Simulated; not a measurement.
# BSi2 (quartet): correlated methods under varied settings at a displaced geometry (v1)

Aim: run BSi2 (quartet) at one geometry under a spread of methods and options, and see what each costs and gives.

Program: an electronic-structure code, Gaussian basis. Level of theory: the settings change from run to run. These are calculated values, not measurements.

20 further runs of the same task are left out: 9 that didn't finish, 11 set aside as unsound or not needed. Runs told in other sessions of the task aren't counted.

## Step 1: What is computed

The geometry is a PBE0/def2-TZVP stationary point (not a proven minimum) with its atoms shifted at random (size 0.040 Å).

3 atoms, charge 0, spin multiplicity 4.

Atoms are counted from 1 here; the program's logs count them from 0.

Bond lengths: Si1–B2 1.966 Å, B2–Si3 1.999 Å. Angles: Si1–B2–Si3 177.4°.

## Step 2: MP2 on ROHF/cc-pVDZ

The input, in.yaml:

```yaml
crystal:
  periodic: [false, false, false]
  atoms:
    - {symbol: Si, position_ang: [-0.015433, -0.009008, 1.976141]}
    - {symbol: B, position_ang: [-0.016266, -0.025151, 0.010487]}
    - {symbol: Si, position_ang: [0.031698, 0.034159, -1.986628]}
basis:
  gaussian: {orbitals: cc-pVDZ}
magnetization: {spin_polarized: false, initial_magnetization: 3}
correlation: {method: mp2, electrons: valence}
scf: {lower_state_search: light}
```

On the command line:

```console
$ dft run in.yaml --threads 1 --pin off --events-out ev --progress --plain --max-ram 2393MiB
```

Standard output:

```text
Functional definition: HF
  name "HF"
  cite "Fock, Z. Phys. 61, 126 (1930) doi:10.1007/BF01340294"
  parent pbe
  exchange = exact_x
  correlation = 0
503 factors; integrals over basis functions are off by at most 9.7e-4 eV
mean field evaluation 1: about -16388.6236 eV, gradient 8.2e0 eV
mean field evaluation 2: about -16388.7526 eV, gradient 8.4e0 eV
mean field evaluation 4: about -16389.3123 eV, gradient 2.7e0 eV
mean field evaluation 8: about -16389.3714 eV, gradient 5.9e-1 eV
mean field evaluation 16: about -16389.5097 eV, gradient 4.7e-1 eV
mean field evaluation 32: about -16391.4847 eV, gradient 3.7e-5 eV
mean field evaluation 64: about -16390.5960 eV, gradient 4.6e0 eV
mean field evaluation 96: about -16391.4844 eV, gradient 1.1e-2 eV
mean field evaluation 128: about -16391.4844 eV, gradient 4.6e-3 eV
mean field evaluation 160: about -16391.4805 eV, gradient 3.3e-1 eV
mean field evaluation 192: about -16389.8911 eV, gradient 7.7e-1 eV
mean field evaluation 224: about -16389.9182 eV, gradient 4.3e-1 eV
mean field evaluation 256: about -16389.9587 eV, gradient 6.4e-1 eV
mean field -16391.48472664 eV, -602.3759531568 hartree, gradient 1.2e-10 eV, S^2 3.750000; 15 other end points of the search recorded, 0 dependent functions left out
mean field evaluation 288: about -16390.2984 eV, gradient 5.9e-2 eV
mean field evaluation 320: about -16386.2041 eV, gradient 1.5e1 eV
mean field evaluation 352: about -16390.7476 eV, gradient 1.9e-2 eV
mean field evaluation 384: about -16390.7474 eV, gradient 8.5e-3 eV
mean field evaluation 416: about -16389.2675 eV, gradient 4.8e0 eV
mean field evaluation 448: about -16391.1483 eV, gradient 2.9e0 eV
mean field evaluation 480: about -16391.6941 eV, gradient 5.6e-2 eV
mean field evaluation 512: about -16391.6860 eV, gradient 2.5e-1 eV
mean field evaluation 544: about -16390.1067 eV, gradient 7.1e-1 eV
mean field evaluation 576: about -16391.6914 eV, gradient 4.8e-3 eV
mean field evaluation 608: about -16391.6930 eV, gradient 4.3e-2 eV
mean field evaluation 640: about -16391.6930 eV, gradient 1.9e-3 eV
mean field evaluation 672: about -16391.6923 eV, gradient 5.5e-2 eV
mean field evaluation 704: about -16391.6780 eV, gradient 6.8e-1 eV
11 core orbitals not correlated: weight in the atoms' cores, before any rotation towards them, 1.000 or more for the frozen orbitals, at most 0.000 for the correlated occupied ones
reference -16391.48472664 eV, -602.3759531568 hartree; 7, 4 occupied and 32, 35 virtual orbitals, 503 factors
second order -4.92517587 eV of doubles, -0.10629427 eV of singles
Total energy: -16396.51619679 eV, -602.5608562740 hartree
```

Wall time 9.5 s (1 thread of Intel Xeon Platinum 8488C, shared host).

## Step 3: NEVPT4(SD)(5,4)/6-31G

Edit in.yaml of step 2 so:

```diff
@@ -7,5 +7,5 @@
 basis:
-  gaussian: {orbitals: cc-pVDZ}
+  gaussian: {orbitals: 6-31G, fitting: {mean_field: def2-universal-jkfit}}
 magnetization: {spin_polarized: false, initial_magnetization: 3}
-correlation: {method: mp2, electrons: valence}
-scf: {lower_state_search: light}
+correlation: {method: fic_nevpt4_sd, electrons: outside_noble_gas, active_space: {window: {electrons: 5, orbitals: 4}}}
+scf: {lower_state_search: full}
```

Launched as before.

Standard output:

```text
Functional definition: HF
  name "HF"
  cite "Fock, Z. Phys. 61, 126 (1930) doi:10.1007/BF01340294"
  parent pbe
  exchange = exact_x
  correlation = 0
331 factors; integrals over basis functions are off by at most 1.3e-3 eV
mean field evaluation 1: about -16388.7202 eV, gradient 8.2e0 eV
mean field evaluation 2: about -16389.3973 eV, gradient 3.6e0 eV
mean field evaluation 4: about -16389.5569 eV, gradient 3.8e-1 eV
mean field evaluation 8: about -16388.5942 eV, gradient 4.4e0 eV
mean field evaluation 16: about -16388.4536 eV, gradient 1.7e0 eV
mean field evaluation 32: about -16389.5403 eV, gradient 6.8e-1 eV
mean field evaluation 64: about -16389.5620 eV, gradient 9.6e-4 eV
mean field evaluation 96: about -16354.4049 eV, gradient 3.9e1 eV
mean field evaluation 128: about -16355.9280 eV, gradient 6.0e1 eV
mean field evaluation 160: about -16389.5407 eV, gradient 7.7e-1 eV
mean field -16389.56202939 eV, -602.3052953360 hartree, gradient 1.8e-6 eV, S^2 3.750000; 16 other end points of the search recorded, 0 dependent functions left out
reference -16389.56202939 eV, -602.3052953360 hartree; 18, 15 occupied and 17, 20 virtual orbitals, 331 factors
state -16389.56202939 eV, -602.3052953360 hartree
state -16389.56202939 eV, -602.3052953360 hartree; corrected -16393.00444157 eV, -602.4318016501 hartree
WARN: 1 active orbitals are nearly empty or full. The corrections depend on them more than the energy does, and are more stable in an active space without them
Total energy: -16393.00444157 eV, -602.4318016501 hartree
```

It took 3.2 s on 1 thread of Intel Xeon Platinum 8488C, shared host.

From the report: 2 determinants; active occupations 2.00, 1.00, 1.00, 1.00. The report marks this result as in doubt.

## Step 4: CASSCF(3,8)/cc-pVDZ

The input, in.yaml:

```yaml
crystal:
  periodic: [false, false, false]
  atoms:
    - {symbol: Si, position_ang: [-0.015433, -0.009008, 1.976141]}
    - {symbol: B, position_ang: [-0.016266, -0.025151, 0.010487]}
    - {symbol: Si, position_ang: [0.031698, 0.034159, -1.986628]}
basis:
  gaussian: {orbitals: cc-pVDZ}
magnetization: {spin_polarized: false, initial_magnetization: 3}
correlation: {active_space: {window: {electrons: 3, orbitals: 8}, states: [{multiplicity: 4, weights: [1, 1, 1, 1]}]}}
output: {forces: true}
```

Launched as before.

Standard output:

```text
Functional definition: HF
  name "HF"
  cite "Fock, Z. Phys. 61, 126 (1930) doi:10.1007/BF01340294"
  parent pbe
  exchange = exact_x
  correlation = 0
915 factors; integrals over basis functions are off by at most 2.0e-7 eV
mean field evaluation 1: about -16388.6222 eV, gradient 8.2e0 eV
mean field evaluation 2: about -16388.7525 eV, gradient 8.4e0 eV
mean field evaluation 4: about -16389.3123 eV, gradient 2.7e0 eV
mean field evaluation 8: about -16389.3715 eV, gradient 5.9e-1 eV
mean field evaluation 16: about -16389.5097 eV, gradient 4.7e-1 eV
mean field evaluation 32: about -16391.4847 eV, gradient 3.7e-5 eV
mean field evaluation 64: about -16390.5960 eV, gradient 4.6e0 eV
mean field evaluation 96: about -16391.4844 eV, gradient 1.1e-2 eV
mean field evaluation 128: about -16391.4844 eV, gradient 4.6e-3 eV
mean field evaluation 160: about -16391.4804 eV, gradient 3.6e-1 eV
mean field evaluation 192: about -16389.8909 eV, gradient 7.7e-1 eV
mean field evaluation 224: about -16389.9183 eV, gradient 4.3e-1 eV
mean field evaluation 256: about -16389.9525 eV, gradient 6.5e-1 eV
mean field -16391.48474724 eV, -602.3759539138 hartree, gradient 1.3e-10 eV, S^2 3.750000; 15 other end points of the search recorded, 0 dependent functions left out
reference -16391.48474724 eV, -602.3759539138 hartree; 18, 15 occupied and 32, 35 virtual orbitals, 915 factors
state -16391.73931042 eV, -602.3853089380 hartree
state -16391.73850536 eV, -602.3852793526 hartree
state -16389.65314709 eV, -602.3086438495 hartree
state -16389.65204274 eV, -602.3086032655 hartree
the calculation of the forces begins
Total energy: -16390.69575140 eV, -602.3469588514 hartree
Atom 0 at    -0.015433    -0.009008     1.976141 Å, force    -0.015733    -0.017908     0.859909 eV/Å
Atom 1 at    -0.016266    -0.025151     0.010487 Å, force     0.024108     0.033247    -0.548866 eV/Å
Atom 2 at     0.031698     0.034159    -1.986628 Å, force    -0.008374    -0.015339    -0.311043 eV/Å
Dipole moment:    -0.004418    -0.006863    -0.001234 e Å
```

Run time: 21 s. Hardware: 1 thread of Intel Xeon Platinum 8488C, shared host.

From the report: 56 determinants; active occupations (of the averaged states) 0.80, 0.80, 0.60, 0.60, 0.11, 0.11, 0.00, 0.00.

## Step 5: HF (UHF)/STO-3G

The input, in.yaml:

```yaml
crystal:
  periodic: [false, false, false]
  atoms:
    - {symbol: Si, position_ang: [-0.015433, -0.009008, 1.976141]}
    - {symbol: B, position_ang: [-0.016266, -0.025151, 0.010487]}
    - {symbol: Si, position_ang: [0.031698, 0.034159, -1.986628]}
basis:
  gaussian: {orbitals: STO-3G}
magnetization: {spin_polarized: true, initial_magnetization: 3}
hamiltonian: {xc: hf}
output: {orbitals: {seedname: orbitals}}
```

The command is unchanged.

Standard output:

```text
Functional definition: HF
  name "HF"
  cite "Fock, Z. Phys. 61, 126 (1930) doi:10.1007/BF01340294"
  parent pbe
  exchange = exact_x
  correlation = 0
252 factors; integrals over basis functions are off by at most 3.5e-5 eV
mean field evaluation 1: about -16198.1470 eV, gradient 6.3e0 eV
mean field evaluation 2: about -16198.1621 eV, gradient 6.3e0 eV
mean field evaluation 4: about -16199.0883 eV, gradient 1.7e0 eV
mean field evaluation 8: about -16199.2684 eV, gradient 6.7e-3 eV
mean field evaluation 16: about -16199.1832 eV, gradient 1.3e0 eV
mean field evaluation 32: about -16199.2688 eV, gradient 8.2e-2 eV
mean field evaluation 64: about -16193.4472 eV, gradient 1.1e1 eV
mean field evaluation 96: about -16196.1232 eV, gradient 5.2e0 eV
mean field evaluation 128: about -16199.2675 eV, gradient 1.4e-1 eV
mean field evaluation 160: about -16199.2594 eV, gradient 4.2e-1 eV
mean field evaluation 192: about -16192.1752 eV, gradient 9.5e0 eV
mean field -16199.26837431 eV, -595.3121324974 hartree, gradient 8.5e-6 eV, S^2 3.762714; 5 other end points of the search recorded, 0 dependent functions left out
reference -16199.26837431 eV, -595.3121324974 hartree; 18, 15 occupied and 5, 8 virtual orbitals, 252 factors
Total energy: -16199.26837431 eV, -595.3121324974 hartree
```

Run time: 0.6 s. Hardware: 1 thread of Intel Xeon Platinum 8488C, shared host.

From the report: ⟨S²⟩ of the determinant 3.763 (pure quartet: 3.75).

## Step 6: CCSD on ROHF/6-31++G**

The input, in.yaml:

```yaml
crystal:
  periodic: [false, false, false]
  atoms:
    - {symbol: Si, position_ang: [-0.015433, -0.009008, 1.976141]}
    - {symbol: B, position_ang: [-0.016266, -0.025151, 0.010487]}
    - {symbol: Si, position_ang: [0.031698, 0.034159, -1.986628]}
basis:
  gaussian: {orbitals: "6-31++G**"}
magnetization: {spin_polarized: false, initial_magnetization: 3}
hamiltonian: {pseudopotentials: {relativity: none}}
correlation: {method: ccsd, electrons: outside_noble_gas, diis_vectors: 12}
```

Same command.

Standard output:

```text
Functional definition: HF
  name "HF"
  cite "Fock, Z. Phys. 61, 126 (1930) doi:10.1007/BF01340294"
  parent pbe
  exchange = exact_x
  correlation = 0
545 factors; integrals over basis functions are off by at most 9.1e-4 eV
mean field evaluation 1: about -16387.5126 eV, gradient 1.1e1 eV
mean field evaluation 2: about -16387.5524 eV, gradient 1.1e1 eV
mean field evaluation 4: about -16388.3448 eV, gradient 3.0e0 eV
mean field evaluation 8: about -16388.4137 eV, gradient 5.9e-1 eV
mean field evaluation 16: about -16388.4532 eV, gradient 1.8e0 eV
mean field evaluation 32: about -16390.5223 eV, gradient 1.7e-2 eV
mean field evaluation 64: about -16388.4135 eV, gradient 1.4e-2 eV
mean field evaluation 96: about -16388.4550 eV, gradient 5.3e-1 eV
mean field evaluation 128: about -16390.5132 eV, gradient 9.0e-1 eV
mean field evaluation 160: about -16390.5226 eV, gradient 4.9e-2 eV
mean field evaluation 192: about -16389.6351 eV, gradient 3.4e0 eV
mean field evaluation 224: about -16388.9227 eV, gradient 8.8e-1 eV
mean field evaluation 256: about -16390.4280 eV, gradient 1.4e0 eV
mean field evaluation 288: about -16388.9468 eV, gradient 4.8e-3 eV
mean field evaluation 320: about -16388.4129 eV, gradient 4.5e-3 eV
mean field evaluation 352: about -16388.9050 eV, gradient 1.6e0 eV
mean field evaluation 384: about -16387.8103 eV, gradient 3.6e0 eV
mean field evaluation 416: about -16386.1474 eV, gradient 6.4e-1 eV
mean field evaluation 448: about -16385.6188 eV, gradient 1.5e1 eV
mean field evaluation 480: about -16390.5223 eV, gradient 1.0e-2 eV
mean field evaluation 512: about -16388.9367 eV, gradient 7.0e-1 eV
mean field evaluation 544: about -16388.4135 eV, gradient 5.5e-2 eV
mean field evaluation 576: about -16388.1497 eV, gradient 4.6e0 eV
mean field evaluation 608: about -16386.9674 eV, gradient 9.2e-1 eV
mean field evaluation 640: about -16386.2520 eV, gradient 8.8e0 eV
mean field evaluation 672: about -16386.9411 eV, gradient 1.8e-1 eV
mean field evaluation 704: about -16386.9308 eV, gradient 1.9e-2 eV
mean field evaluation 736: about -16385.7143 eV, gradient 1.9e-1 eV
mean field evaluation 768: about -16385.9455 eV, gradient 3.8e0 eV
mean field evaluation 800: about -16386.1252 eV, gradient 6.2e0 eV
mean field evaluation 832: about -16385.0806 eV, gradient 8.6e-1 eV
mean field evaluation 864: about -16385.3056 eV, gradient 9.1e0 eV
mean field evaluation 896: about -16390.5217 eV, gradient 1.1e-3 eV
mean field evaluation 928: about -16388.9459 eV, gradient 5.2e-2 eV
mean field evaluation 960: about -16388.3085 eV, gradient 5.9e0 eV
mean field evaluation 992: about -16386.9303 eV, gradient 1.4e-1 eV
mean field evaluation 1024: about -16386.0452 eV, gradient 1.4e0 eV
mean field evaluation 1056: about -16386.9421 eV, gradient 4.7e-3 eV
mean field evaluation 1088: about -16385.8772 eV, gradient 8.6e0 eV
mean field evaluation 1120: about -16386.1624 eV, gradient 3.6e-1 eV
mean field evaluation 1152: about -16386.9685 eV, gradient 2.4e-3 eV
mean field evaluation 1184: about -16385.7103 eV, gradient 3.0e-2 eV
mean field evaluation 1216: about -16388.9271 eV, gradient 1.1e0 eV
mean field evaluation 1248: about -16388.4133 eV, gradient 1.2e-1 eV
mean field evaluation 1280: about -16388.4134 eV, gradient 5.8e-2 eV
mean field evaluation 1312: about -16387.8431 eV, gradient 5.1e-1 eV
mean field evaluation 1344: about -16386.0853 eV, gradient 1.6e0 eV
mean field evaluation 1376: about -16386.1517 eV, gradient 2.8e-4 eV
mean field -16390.52234280 eV, -602.3405862027 hartree, gradient 2.2e-10 eV, S^2 3.750000; 18 other end points of the search recorded, 0 dependent functions left out
mean field evaluation 1408: about -16389.3303 eV, gradient 5.5e-2 eV
mean field evaluation 1440: about -16389.7557 eV, gradient 2.0e-4 eV
mean field evaluation 1472: about -16384.7505 eV, gradient 1.2e1 eV
mean field evaluation 1504: about -16388.9170 eV, gradient 4.1e0 eV
mean field evaluation 1536: about -16389.6140 eV, gradient 3.6e0 eV
mean field evaluation 1568: about -16390.7031 eV, gradient 5.9e-2 eV
mean field evaluation 1600: about -16390.7100 eV, gradient 5.1e-2 eV
mean field evaluation 1632: about -16387.9908 eV, gradient 8.4e-1 eV
mean field evaluation 1664: about -16390.7074 eV, gradient 2.8e-1 eV
mean field evaluation 1696: about -16390.7062 eV, gradient 1.8e-1 eV
determinant -16390.52234280 eV, -602.3405862027 hartree, with singles and doubles -16396.47204883 eV, -602.5592338667 hartree
determinant -16390.52169872 eV, -602.3405625333 hartree, with singles and doubles -16396.47159937 eV, -602.5592173492 hartree
determinant -16388.94676800 eV, -602.2826848969 hartree, with singles and doubles -16395.78715390 eV, -602.5340644423 hartree
determinant -16388.94588609 eV, -602.2826524874 hartree, with singles and doubles -16395.78642517 eV, -602.5340376620 hartree
determinant -16388.41349095 eV, -602.2630873266 hartree, with singles and doubles -16395.50110812 eV, -602.5235524538 hartree
determinant -16388.41294649 eV, -602.2630673182 hartree, with singles and doubles -16395.50085898 eV, -602.5235432979 hartree
determinant -16387.83806206 eV, -602.2419407052 hartree, with singles and doubles -16394.10252591 eV, -602.4721555053 hartree
determinant -16387.83780911 eV, -602.2419314095 hartree, with singles and doubles -16394.10240977 eV, -602.4721512375 hartree
determinant -16390.52234280 eV, -602.3405862027 hartree, with singles and doubles -16396.46682186 eV, -602.5590417789 hartree
determinant -16390.52169872 eV, -602.3405625333 hartree, with singles and doubles -16396.46635777 eV, -602.5590247240 hartree
11 core orbitals not correlated: weight in the atoms' cores, before any rotation towards them, 1.000 or more for the frozen orbitals, at most 0.000 for the correlated occupied ones
reference -16390.52234280 eV, -602.3405862027 hartree; 7, 4 occupied and 47, 50 virtual orbitals, 545 factors
second order -4.69112669 eV of doubles, -0.09782525 eV of singles
cycle   1  -5.94447987 eV  change   -8.1e-7 eV  update   6.5e-6
Total energy: -16396.46682267 eV, -602.5590418087 hartree
```

Run time: 30 s. Hardware: 1 thread of Intel Xeon Platinum 8488C, shared host.

From the report: correlation -5.9445 eV; T1 0.029; largest double amplitude 0.08.

## Step 7: NEVPT2(5,8)/cc-pVDZ

The input, in.yaml:

```yaml
crystal:
  periodic: [false, false, false]
  atoms:
    - {symbol: Si, position_ang: [-0.015433, -0.009008, 1.976141]}
    - {symbol: B, position_ang: [-0.016266, -0.025151, 0.010487]}
    - {symbol: Si, position_ang: [0.031698, 0.034159, -1.986628]}
basis:
  gaussian: {orbitals: cc-pVDZ}
magnetization: {spin_polarized: false, initial_magnetization: 3}
correlation: {method: sc_nevpt2, electrons: outside_noble_gas, active_space: {window: {electrons: 5, orbitals: 8}}}
scf: {lower_state_search: full}
output: {forces: true}
```

Launched as before.

Standard output:

```text
Functional definition: HF
  name "HF"
  cite "Fock, Z. Phys. 61, 126 (1930) doi:10.1007/BF01340294"
  parent pbe
  exchange = exact_x
  correlation = 0
503 factors; integrals over basis functions are off by at most 9.7e-4 eV
mean field evaluation 1: about -16388.6236 eV, gradient 8.2e0 eV
mean field evaluation 2: about -16388.7526 eV, gradient 8.4e0 eV
mean field evaluation 4: about -16389.3123 eV, gradient 2.7e0 eV
mean field evaluation 8: about -16389.3714 eV, gradient 5.9e-1 eV
mean field evaluation 16: about -16389.5097 eV, gradient 4.7e-1 eV
mean field evaluation 32: about -16391.4847 eV, gradient 3.7e-5 eV
mean field evaluation 64: about -16390.5960 eV, gradient 4.6e0 eV
mean field evaluation 96: about -16391.4844 eV, gradient 1.1e-2 eV
mean field evaluation 128: about -16391.4844 eV, gradient 4.6e-3 eV
mean field evaluation 160: about -16391.4805 eV, gradient 3.3e-1 eV
mean field evaluation 192: about -16389.8911 eV, gradient 7.7e-1 eV
mean field evaluation 224: about -16389.9182 eV, gradient 4.3e-1 eV
mean field evaluation 256: about -16389.9587 eV, gradient 6.4e-1 eV
mean field evaluation 288: about -16316.8736 eV, gradient 2.2e2 eV
mean field evaluation 320: about -16391.4340 eV, gradient 1.7e0 eV
mean field evaluation 352: about -16391.4113 eV, gradient 1.9e0 eV
mean field evaluation 384: about -16387.8293 eV, gradient 2.2e1 eV
mean field -16391.48472664 eV, -602.3759531568 hartree, gradient 1.2e-10 eV, S^2 3.750000; 20 other end points of the search recorded, 0 dependent functions left out
reference -16391.48472664 eV, -602.3759531568 hartree; 18, 15 occupied and 32, 35 virtual orbitals, 503 factors
state -16392.60023366 eV, -602.4169472834 hartree
state -16392.60023366 eV, -602.4169472834 hartree; corrected -16396.69156203 eV, -602.5673008280 hartree
state -16392.40359080 eV, -602.4097207915 hartree
state -16392.40359080 eV, -602.4097207915 hartree; corrected -16396.65998956 eV, -602.5661405609 hartree
state -16392.60023366 eV, -602.4169472834 hartree; corrected -16396.69156203 eV, -602.5673008280 hartree
state -16392.42149190 eV, -602.4103786451 hartree
state -16392.42149190 eV, -602.4103786451 hartree; corrected -16396.52324300 eV, -602.5611152177 hartree
state -16392.60023366 eV, -602.4169472834 hartree; corrected -16396.69156203 eV, -602.5673008280 hartree
state -16392.59610826 eV, -602.4167956779 hartree
state -16392.59610826 eV, -602.4167956779 hartree; corrected -16396.66631017 eV, -602.5663728391 hartree
state -16392.60023366 eV, -602.4169472834 hartree; corrected -16396.69156203 eV, -602.5673008280 hartree
1 active orbitals were swapped for others, from the solution at -16392.40352803 eV, -602.4097184850 hartree to that at -16392.42137911 eV, -602.4103744999 hartree; typed "places" are swapped only where nearly empty or full, and so, without "given_window_search", are "orbital_numbers", "shells" and a window whose orbitals a file names under [Active]
the orbitals are reached from a further start. From the first start the search ends at -16392.42137911 eV, -602.4103744999 hartree
the calculation of the forces begins
Total energy: -16396.69156203 eV, -602.5673008280 hartree
Atom 0 at    -0.015433    -0.009008     1.976141 Å, force    -0.009177    -0.016098    -0.246636 eV/Å
Atom 1 at    -0.016266    -0.025151     0.010487 Å, force     0.021792     0.034506     0.093172 eV/Å
Atom 2 at     0.031698     0.034159    -1.986628 Å, force    -0.012615    -0.018408     0.153465 eV/Å
Dipole moment:    -0.002897    -0.004143     0.046424 e Å
```

Run time: 36 s. Hardware: 1 thread of Intel Xeon Platinum 8488C, shared host.

From the report: 280 determinants; active occupations 1.91, 1.00, 1.00, 1.00, 0.05, 0.02, 0.02, 0.01.

(Continued in part 2 of 2.)
